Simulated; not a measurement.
**SiCl (doublet): r2SCAN, PBE0 over a scan of the distance Si1–Cl2, 6-31G**

How well do these functionals follow the top wave-function level for SiCl (doublet) over a scan of the distance Si1–Cl2?

Computed with an electronic-structure code, Gaussian basis. Level: 6-31G, all electrons in the functionals.

Plan: r2SCAN, PBE0, at 1.621 Å; 1.856 Å; 2.067 Å; 2.287 Å; 2.510 Å; 2.803 Å; 3.338 Å; 3.776 Å; 4.593 Å; 5.675 Å; 7.038 Å.

33 further runs of the same task are left out: 2 for a known fault of the program, 28 that didn't finish, 3 set aside as unsound or not needed. Runs told in other sessions of the task aren't counted.

## Step 1: The geometry

The geometry derives from a PBE0/def2-TZVP stationary point (not a proven minimum). One bond is set to the value named and the two fragments are kept rigid.

2 atoms, charge 0, spin multiplicity 2.

Atoms are counted from 1 here; the program's logs count them from 0.

Bond lengths: Si1–Cl2 2.067 Å.

No dispersion term is added.

The geometry shown and the zero of energy belong to the point 2.067 Å. The yardstick, FCI, and other wave-function levels (R restricted, U unrestricted, valence and pair active spaces) come from earlier runs.

## Step 2: r2SCAN, 1.621 Å

in.yaml reads:

```yaml
crystal:
  periodic: [false, false, false]
  atoms:
    - {symbol: Si, position_ang: [0.000000, 0.000000, 0.000000]}
    - {symbol: Cl, position_ang: [0.000000, 0.000000, 1.621000]}
basis:
  gaussian: {orbitals: 6-31G}
magnetization: {spin_polarized: true, initial_magnetization: 1}
hamiltonian: {xc: {name: r2SCAN}}
```

Launch:

```bash
$ dft run in.yaml --threads 1 --pin off --events-out ev --progress --plain --max-ram 2393MiB
```

The program printed:

```text
Functional definition: r2SCAN
  name "r2SCAN"
  cite "Furness, Kaplan, Ning, Perdew & Sun, J. Phys. Chem. Lett. 11, 8208 (2020) doi:10.1021/acs.jpclett.0c02405"
  cite "Furness, Kaplan, Ning, Perdew & Sun, J. Phys. Chem. Lett. 11, 9248 (2020) doi:10.1021/acs.jpclett.0c03077"
  parent r2scan
  parameter k0 = 0.174
  parameter k1 = 0.065
  parameter a1 = 4.9479
  exchange = r2scan_x(k0 = k0, k1 = k1, a1 = a1)
  correlation = r2scan_c
283 factors; integrals over basis functions are off by at most 8.2e-5 eV
mean field evaluation 1: about -20390.1647 eV, gradient 4.6e0 eV
mean field evaluation 2: about -20390.3171 eV, gradient 2.4e0 eV
mean field evaluation 4: about -20390.3522 eV, gradient 1.6e-1 eV
mean field evaluation 8: about -20390.3501 eV, gradient 3.6e-3 eV
mean field evaluation 16: about -20390.3501 eV, gradient 5.4e-5 eV
mean field -20390.35013655 eV, -749.3315464424 hartree, gradient 4.8e-5 eV, S^2 0.751265; 1 other end points of the search recorded, 0 dependent functions left out
reference -20390.35014497 eV, -749.3315467519 hartree; 16, 15 occupied and 10, 11 virtual orbitals, 283 factors
Total energy: -20390.35014497 eV, -749.3315467519 hartree
```

It took 0.78 s on 1 thread of AMD EPYC 9R45, shared host.

From the report: ⟨S²⟩ of the determinant 0.751 (pure doublet: 0.75).

## Step 3: r2SCAN, 1.856 Å

Changes to in.yaml since step 2:

```diff
@@ -4,3 +4,3 @@
     - {symbol: Si, position_ang: [0.000000, 0.000000, 0.000000]}
-    - {symbol: Cl, position_ang: [0.000000, 0.000000, 1.621000]}
+    - {symbol: Cl, position_ang: [0.000000, 0.000000, 1.856000]}
 basis:
```

Launched as before.

The program printed:

```text
Functional definition: r2SCAN
  name "r2SCAN"
  cite "Furness, Kaplan, Ning, Perdew & Sun, J. Phys. Chem. Lett. 11, 8208 (2020) doi:10.1021/acs.jpclett.0c02405"
  cite "Furness, Kaplan, Ning, Perdew & Sun, J. Phys. Chem. Lett. 11, 9248 (2020) doi:10.1021/acs.jpclett.0c03077"
  parent r2scan
  parameter k0 = 0.174
  parameter k1 = 0.065
  parameter a1 = 4.9479
  exchange = r2scan_x(k0 = k0, k1 = k1, a1 = a1)
  correlation = r2scan_c
280 factors; integrals over basis functions are off by at most 1.0e-4 eV
mean field evaluation 1: about -20394.3575 eV, gradient 4.7e0 eV
mean field evaluation 2: about -20394.3773 eV, gradient 4.9e0 eV
mean field evaluation 4: about -20394.5214 eV, gradient 9.7e-2 eV
mean field evaluation 8: about -20394.5193 eV, gradient 4.6e-3 eV
mean field evaluation 16: about -20394.5193 eV, gradient 1.7e-4 eV
mean field -20394.51932042 eV, -749.4847611236 hartree, gradient 6.7e-5 eV, S^2 0.751493; 1 other end points of the search recorded, 0 dependent functions left out
reference -20394.51932882 eV, -749.4847614324 hartree; 16, 15 occupied and 10, 11 virtual orbitals, 280 factors
Total energy: -20394.51932882 eV, -749.4847614324 hartree
```

Run time: 0.75 s. Hardware: 1 thread of AMD EPYC 9R45, shared host.

From the report: ⟨S²⟩ of the determinant 0.751 (pure doublet: 0.75).

## Step 4: r2SCAN, 2.067 Å

in.yaml reads:

```yaml
crystal:
  periodic: [false, false, false]
  atoms:
    - {symbol: Si, position_ang: [0.000000, 0.000000, 0.000000]}
    - {symbol: Cl, position_ang: [0.000000, 0.000000, 2.067100]}
basis:
  gaussian: {orbitals: 6-31G}
magnetization: {spin_polarized: true, initial_magnetization: 1}
hamiltonian: {xc: {name: r2SCAN}}
output: {forces: true}
```

Launched as before.

The program printed, cut to the lines that bear on the results:

```text
Functional definition: r2SCAN
  name "r2SCAN"
  cite "Furness, Kaplan, Ning, Perdew & Sun, J. Phys. Chem. Lett. 11, 8208 (2020) doi:10.1021/acs.jpclett.0c02405"
  cite "Furness, Kaplan, Ning, Perdew & Sun, J. Phys. Chem. Lett. 11, 9248 (2020) doi:10.1021/acs.jpclett.0c03077"
  parent r2scan
[...]
280 factors; integrals over basis functions are off by at most 1.1e-4 eV
[...]
mean field -20395.71921117 eV, -749.5288562953 hartree, gradient 2.6e-5 eV, S^2 0.751593; 1 other end points of the search recorded, 0 dependent functions left out
[...]
reference -20395.71921968 eV, -749.5288566081 hartree; 16, 15 occupied and 10, 11 virtual orbitals, 280 factors
Total energy: -20395.71921968 eV, -749.5288566081 hartree
Atom 0 at     0.000000     0.000000     0.000000 Å, force    -0.000000    -0.000000    -2.593832 eV/Å
Atom 1 at     0.000000     0.000000     2.067100 Å, force     0.000000     0.000000     2.593832 eV/Å
Dipole moment:     0.000000    -0.000000    -0.261601 e Å
```

It took 0.93 s on 1 thread of AMD EPYC 9R45, shared host.

From the report: ⟨S²⟩ of the determinant 0.752 (pure doublet: 0.75).

## Step 5: r2SCAN, 2.287 Å

Changes to in.yaml since step 4:

```diff
@@ -4,3 +4,3 @@
     - {symbol: Si, position_ang: [0.000000, 0.000000, 0.000000]}
-    - {symbol: Cl, position_ang: [0.000000, 0.000000, 2.067100]}
+    - {symbol: Cl, position_ang: [0.000000, 0.000000, 2.287000]}
 basis:
```

Same command.

The program printed, cut to the lines that bear on the results:

```text
Functional definition: r2SCAN
  name "r2SCAN"
  cite "Furness, Kaplan, Ning, Perdew & Sun, J. Phys. Chem. Lett. 11, 8208 (2020) doi:10.1021/acs.jpclett.0c02405"
  cite "Furness, Kaplan, Ning, Perdew & Sun, J. Phys. Chem. Lett. 11, 9248 (2020) doi:10.1021/acs.jpclett.0c03077"
  parent r2scan
[...]
280 factors; integrals over basis functions are off by at most 1.2e-4 eV
[...]
mean field -20395.88349656 eV, -749.5348936723 hartree, gradient 2.3e-5 eV, S^2 0.751809; 1 other end points of the search recorded, 0 dependent functions left out
[...]
reference -20395.88350520 eV, -749.5348939897 hartree; 16, 15 occupied and 10, 11 virtual orbitals, 280 factors
Total energy: -20395.88350520 eV, -749.5348939897 hartree
Atom 0 at     0.000000     0.000000     0.000000 Å, force    -0.000000    -0.000000     0.635606 eV/Å
Atom 1 at     0.000000     0.000000     2.287000 Å, force     0.000000    -0.000000    -0.635606 eV/Å
Dipole moment:    -0.000000    -0.000000    -0.517550 e Å
```

Wall time 0.93 s (1 thread of AMD EPYC 9R45, shared host).

From the report: ⟨S²⟩ of the determinant 0.752 (pure doublet: 0.75).

From 2.067 Å: -15.9 kJ/mol.

## Step 6: r2SCAN, 2.510 Å

in.yaml reads:

```yaml
crystal:
  periodic: [false, false, false]
  atoms:
    - {symbol: Si, position_ang: [0.000000, 0.000000, 0.000000]}
    - {symbol: Cl, position_ang: [0.000000, 0.000000, 2.510000]}
basis:
  gaussian: {orbitals: 6-31G}
magnetization: {spin_polarized: true, initial_magnetization: 1}
hamiltonian: {xc: {name: r2SCAN}}
```

The command is unchanged.

The program printed:

```text
Functional definition: r2SCAN
  name "r2SCAN"
  cite "Furness, Kaplan, Ning, Perdew & Sun, J. Phys. Chem. Lett. 11, 8208 (2020) doi:10.1021/acs.jpclett.0c02405"
  cite "Furness, Kaplan, Ning, Perdew & Sun, J. Phys. Chem. Lett. 11, 9248 (2020) doi:10.1021/acs.jpclett.0c03077"
  parent r2scan
  parameter k0 = 0.174
  parameter k1 = 0.065
  parameter a1 = 4.9479
  exchange = r2scan_x(k0 = k0, k1 = k1, a1 = a1)
  correlation = r2scan_c
280 factors; integrals over basis functions are off by at most 1.2e-4 eV
mean field evaluation 1: about -20394.4013 eV, gradient 1.2e1 eV
mean field evaluation 2: about -20348.1057 eV, gradient 7.7e1 eV
mean field evaluation 4: about -20395.5606 eV, gradient 1.3e0 eV
mean field evaluation 8: about -20395.5742 eV, gradient 1.9e-2 eV
mean field evaluation 16: about -20395.5386 eV, gradient 1.2e0 eV
mean field -20395.57419215 eV, -749.5235269446 hartree, gradient 1.4e-5 eV, S^2 0.752778; 1 other end points of the search recorded, 0 dependent functions left out
reference -20395.57420085 eV, -749.5235272644 hartree; 16, 15 occupied and 10, 11 virtual orbitals, 280 factors
Total energy: -20395.57420085 eV, -749.5235272644 hartree
```

It took 0.84 s on 1 thread of AMD EPYC 9R45, shared host.

From the report: ⟨S²⟩ of the determinant 0.753 (pure doublet: 0.75).

From 2.067 Å: +14.0 kJ/mol.

## Step 7: r2SCAN, 2.803 Å

in.yaml reads:

```yaml
crystal:
  periodic: [false, false, false]
  atoms:
    - {symbol: Si, position_ang: [0.000000, 0.000000, 0.000000]}
    - {symbol: Cl, position_ang: [0.000000, 0.000000, 2.803000]}
basis:
  gaussian: {orbitals: 6-31G}
magnetization: {spin_polarized: true, initial_magnetization: 1}
hamiltonian: {xc: {name: r2SCAN}}
output: {forces: true}
```

The command is unchanged.

The program printed, cut to the lines that bear on the results:

```text
Functional definition: r2SCAN
  name "r2SCAN"
  cite "Furness, Kaplan, Ning, Perdew & Sun, J. Phys. Chem. Lett. 11, 8208 (2020) doi:10.1021/acs.jpclett.0c02405"
  cite "Furness, Kaplan, Ning, Perdew & Sun, J. Phys. Chem. Lett. 11, 9248 (2020) doi:10.1021/acs.jpclett.0c03077"
  parent r2scan
[...]
280 factors; integrals over basis functions are off by at most 1.4e-4 eV
[...]
mean field -20394.93350096 eV, -749.4999819778 hartree, gradient 1.2e-5 eV, S^2 0.758475; 4 other end points of the search recorded, 0 dependent functions left out
[...]
reference -20394.93350987 eV, -749.4999823054 hartree; 16, 15 occupied and 10, 11 virtual orbitals, 280 factors
Total energy: -20394.93350987 eV, -749.4999823054 hartree
Atom 0 at     0.000000     0.000000     0.000000 Å, force     0.000000     0.000000     2.299593 eV/Å
Atom 1 at     0.000000     0.000000     2.803000 Å, force    -0.000000    -0.000000    -2.299593 eV/Å
Dipole moment:    -0.000000    -0.000000    -1.018713 e Å
```

It took 2 s on 1 thread of AMD EPYC 9R45, shared host.

From the report: ⟨S²⟩ of the determinant 0.758 (pure doublet: 0.75).

From 2.067 Å: +75.8 kJ/mol.

## Step 8: r2SCAN, 3.338 Å

in.yaml reads:

```yaml
crystal:
  periodic: [false, false, false]
  atoms:
    - {symbol: Si, position_ang: [0.000000, 0.000000, 0.000000]}
    - {symbol: Cl, position_ang: [0.000000, 0.000000, 3.338000]}
basis:
  gaussian: {orbitals: 6-31G}
magnetization: {spin_polarized: true, initial_magnetization: 1}
hamiltonian: {xc: {name: r2SCAN}}
```

Same command.

The program printed, cut to the lines that bear on the results:

```text
Functional definition: r2SCAN
  name "r2SCAN"
  cite "Furness, Kaplan, Ning, Perdew & Sun, J. Phys. Chem. Lett. 11, 8208 (2020) doi:10.1021/acs.jpclett.0c02405"
  cite "Furness, Kaplan, Ning, Perdew & Sun, J. Phys. Chem. Lett. 11, 9248 (2020) doi:10.1021/acs.jpclett.0c03077"
  parent r2scan
[...]
280 factors; integrals over basis functions are off by at most 1.6e-4 eV
[...]
mean field -20393.82383186 eV, -749.4592023904 hartree, gradient 1.2e-5 eV, S^2 0.884690; 13 other end points of the search recorded, 0 dependent functions left out
reference -20393.82384139 eV, -749.4592027409 hartree; 16, 15 occupied and 10, 11 virtual orbitals, 280 factors
Total energy: -20393.82384139 eV, -749.4592027409 hartree
```

Wall time 2.8 s (1 thread of AMD EPYC 9R45, shared host).

From the report: ⟨S²⟩ of the determinant 0.885 (pure doublet: 0.75).

From 2.067 Å: +182.9 kJ/mol.

## Step 9: r2SCAN, 3.776 Å

Changes to in.yaml since step 8:

```diff
@@ -4,3 +4,3 @@
     - {symbol: Si, position_ang: [0.000000, 0.000000, 0.000000]}
-    - {symbol: Cl, position_ang: [0.000000, 0.000000, 3.338000]}
+    - {symbol: Cl, position_ang: [0.000000, 0.000000, 3.776000]}
 basis:
```

The command is unchanged.

The program printed, cut to the lines that bear on the results:

```text
Functional definition: r2SCAN
  name "r2SCAN"
  cite "Furness, Kaplan, Ning, Perdew & Sun, J. Phys. Chem. Lett. 11, 8208 (2020) doi:10.1021/acs.jpclett.0c02405"
  cite "Furness, Kaplan, Ning, Perdew & Sun, J. Phys. Chem. Lett. 11, 9248 (2020) doi:10.1021/acs.jpclett.0c03077"
  parent r2scan
[...]
280 factors; integrals over basis functions are off by at most 1.9e-4 eV
[...]
mean field -20393.24213175 eV, -749.4378253057 hartree, gradient 4.7e-6 eV, S^2 1.134380; 11 other end points of the search recorded, 0 dependent functions left out
reference -20393.24214186 eV, -749.4378256773 hartree; 16, 15 occupied and 10, 11 virtual orbitals, 280 factors
Total energy: -20393.24214186 eV, -749.4378256773 hartree
```

It took 3.5 s on 1 thread of AMD EPYC 9R45, shared host.

From the report: ⟨S²⟩ of the determinant 1.134 (pure doublet: 0.75).

From 2.067 Å: +239.0 kJ/mol.

## Step 10: r2SCAN, 4.593 Å

Changes to in.yaml since step 9:

```diff
@@ -4,3 +4,3 @@
     - {symbol: Si, position_ang: [0.000000, 0.000000, 0.000000]}
-    - {symbol: Cl, position_ang: [0.000000, 0.000000, 3.776000]}
+    - {symbol: Cl, position_ang: [0.000000, 0.000000, 4.593000]}
 basis:
```

The command is unchanged.

The program printed, cut to the lines that bear on the results:

```text
Functional definition: r2SCAN
  name "r2SCAN"
  cite "Furness, Kaplan, Ning, Perdew & Sun, J. Phys. Chem. Lett. 11, 8208 (2020) doi:10.1021/acs.jpclett.0c02405"
  cite "Furness, Kaplan, Ning, Perdew & Sun, J. Phys. Chem. Lett. 11, 9248 (2020) doi:10.1021/acs.jpclett.0c03077"
  parent r2scan
[...]
280 factors; integrals over basis functions are off by at most 4.4e-4 eV
[...]
mean field -20392.77940363 eV, -749.4208203611 hartree, gradient 6.4e-6 eV, S^2 1.393283; 12 other end points of the search recorded, 0 dependent functions left out
reference -20392.77941394 eV, -749.4208207399 hartree; 16, 15 occupied and 10, 11 virtual orbitals, 280 factors
Total energy: -20392.77941394 eV, -749.4208207399 hartree
```

Wall time 6 s (1 thread of AMD EPYC 9R45, shared host).

From the report: ⟨S²⟩ of the determinant 1.393 (pure doublet: 0.75). The determinant of r2SCAN (⟨S²⟩ 1.39) is far from a pure spin state, so its energy mixes those of several spin states; that is harmless only where they are near-degenerate.

From 2.067 Å: +283.6 kJ/mol.

## Step 11: r2SCAN, 5.675 Å

Changes to in.yaml since step 10:

```diff
@@ -4,3 +4,3 @@
     - {symbol: Si, position_ang: [0.000000, 0.000000, 0.000000]}
-    - {symbol: Cl, position_ang: [0.000000, 0.000000, 4.593000]}
+    - {symbol: Cl, position_ang: [0.000000, 0.000000, 5.675000]}
 basis:
```

Launched as before.

The program printed, cut to the lines that bear on the results:

```text
Functional definition: r2SCAN
  name "r2SCAN"
  cite "Furness, Kaplan, Ning, Perdew & Sun, J. Phys. Chem. Lett. 11, 8208 (2020) doi:10.1021/acs.jpclett.0c02405"
  cite "Furness, Kaplan, Ning, Perdew & Sun, J. Phys. Chem. Lett. 11, 9248 (2020) doi:10.1021/acs.jpclett.0c03077"
  parent r2scan
[...]
280 factors; integrals over basis functions are off by at most 2.5e-4 eV
[...]
mean field -20392.59987466 eV, -749.4142227929 hartree, gradient 3.0e-6 eV, S^2 1.481104; 18 other end points of the search recorded, 0 dependent functions left out
reference -20392.59988584 eV, -749.4142232040 hartree; 16, 15 occupied and 10, 11 virtual orbitals, 280 factors
Total energy: -20392.59988584 eV, -749.4142232040 hartree
```

Run time: 13 s. Hardware: 1 thread of AMD EPYC 9R45, shared host.

From the report: ⟨S²⟩ of the determinant 1.481 (pure doublet: 0.75). The determinant of r2SCAN (⟨S²⟩ 1.48) is far from a pure spin state, so its energy mixes those of several spin states; that is harmless only where they are near-degenerate.

From 2.067 Å: +301.0 kJ/mol.

## Step 12: r2SCAN, 7.038 Å

Changes to in.yaml since step 11:

```diff
@@ -4,3 +4,3 @@
     - {symbol: Si, position_ang: [0.000000, 0.000000, 0.000000]}
-    - {symbol: Cl, position_ang: [0.000000, 0.000000, 5.675000]}
+    - {symbol: Cl, position_ang: [0.000000, 0.000000, 7.038000]}
 basis:
```

The command is unchanged.

The program printed, cut to the lines that bear on the results:

```text
Functional definition: r2SCAN
  name "r2SCAN"
  cite "Furness, Kaplan, Ning, Perdew & Sun, J. Phys. Chem. Lett. 11, 8208 (2020) doi:10.1021/acs.jpclett.0c02405"
  cite "Furness, Kaplan, Ning, Perdew & Sun, J. Phys. Chem. Lett. 11, 9248 (2020) doi:10.1021/acs.jpclett.0c03077"
  parent r2scan
[...]
280 factors; integrals over basis functions are off by at most 2.3e-4 eV
[...]
mean field -20392.54960760 eV, -749.4123755128 hartree, gradient 1.1e-6 eV, S^2 1.510774; 26 other end points of the search recorded, 0 dependent functions left out
reference -20392.54962013 eV, -749.4123759734 hartree; 16, 15 occupied and 10, 11 virtual orbitals, 280 factors
Total energy: -20392.54962013 eV, -749.4123759734 hartree
```

Run time: 22 s. Hardware: 1 thread of AMD EPYC 9R45, shared host.

From the report: ⟨S²⟩ of the determinant 1.511 (pure doublet: 0.75). The determinant of r2SCAN (⟨S²⟩ 1.51) is far from a pure spin state, so its energy mixes those of several spin states; that is harmless only where they are near-degenerate.

From 2.067 Å: +305.8 kJ/mol.

## Step 13: PBE0, 1.621 Å

in.yaml reads:

```yaml
crystal:
  periodic: [false, false, false]
  atoms:
    - {symbol: Si, position_ang: [0.000000, 0.000000, 0.000000]}
    - {symbol: Cl, position_ang: [0.000000, 0.000000, 1.621000]}
basis:
  gaussian: {orbitals: 6-31G}
magnetization: {spin_polarized: true, initial_magnetization: 1}
hamiltonian: {xc: {name: PBE0}}
output: {orbitals: {seedname: orbitals}}
```

The command is unchanged.

The program printed:

```text
Functional definition: PBE0
  name "PBE0"
  cite "Adamo & Barone, J. Chem. Phys. 110, 6158 (1999) doi:10.1063/1.478522"
  cite "Perdew, Burke & Ernzerhof, Phys. Rev. Lett. 77, 3865 (1996) doi:10.1103/PhysRevLett.77.3865"
  parent pbe
  parameter a = 0.25
  parameter kappa = 0.804
  parameter beta = 0.06672455060314922
  exchange = (1 - a)*pbe_x(kappa = kappa, mu = beta*pi^2/3) + a*exact_x
  correlation = pbe_c(beta = beta)
283 factors; integrals over basis functions are off by at most 8.2e-5 eV
mean field evaluation 1: about -20384.3948 eV, gradient 4.4e0 eV
mean field evaluation 2: about -20384.5337 eV, gradient 2.2e0 eV
mean field evaluation 4: about -20384.5602 eV, gradient 1.2e-1 eV
mean field evaluation 8: about -20384.5615 eV, gradient 3.8e-4 eV
mean field -20384.56148700 eV, -749.1188174952 hartree, gradient 5.7e-6 eV, S^2 0.751126; 0 other end points of the search recorded, 0 dependent functions left out
reference -20384.56150511 eV, -749.1188181606 hartree; 16, 15 occupied and 10, 11 virtual orbitals, 283 factors
Total energy: -20384.56150511 eV, -749.1188181606 hartree
```

It took 0.3 s on 1 thread of AMD EPYC 9R45, shared host.

From the report: ⟨S²⟩ of the determinant 0.751 (pure doublet: 0.75).

## Step 14: PBE0, 1.856 Å

Changes to in.yaml since step 13:

```diff
@@ -4,3 +4,3 @@
     - {symbol: Si, position_ang: [0.000000, 0.000000, 0.000000]}
-    - {symbol: Cl, position_ang: [0.000000, 0.000000, 1.621000]}
+    - {symbol: Cl, position_ang: [0.000000, 0.000000, 1.856000]}
 basis:
```

The command is unchanged.

The program printed:

```text
Functional definition: PBE0
  name "PBE0"
  cite "Adamo & Barone, J. Chem. Phys. 110, 6158 (1999) doi:10.1063/1.478522"
  cite "Perdew, Burke & Ernzerhof, Phys. Rev. Lett. 77, 3865 (1996) doi:10.1103/PhysRevLett.77.3865"
  parent pbe
  parameter a = 0.25
  parameter kappa = 0.804
  parameter beta = 0.06672455060314922
  exchange = (1 - a)*pbe_x(kappa = kappa, mu = beta*pi^2/3) + a*exact_x
  correlation = pbe_c(beta = beta)
280 factors; integrals over basis functions are off by at most 1.0e-4 eV
mean field evaluation 1: about -20388.5228 eV, gradient 4.9e0 eV
mean field evaluation 2: about -20388.5653 eV, gradient 4.7e0 eV
mean field evaluation 4: about -20388.7038 eV, gradient 9.7e-2 eV
mean field evaluation 8: about -20388.7060 eV, gradient 7.2e-4 eV
mean field -20388.70597536 eV, -749.2711246332 hartree, gradient 8.1e-6 eV, S^2 0.751360; 0 other end points of the search recorded, 0 dependent functions left out
reference -20388.70599395 eV, -749.2711253165 hartree; 16, 15 occupied and 10, 11 virtual orbitals, 280 factors
Total energy: -20388.70599395 eV, -749.2711253165 hartree
```

Wall time 0.3 s (1 thread of AMD EPYC 9R45, shared host).

From the report: ⟨S²⟩ of the determinant 0.751 (pure doublet: 0.75).

[end of part 1 of 2]
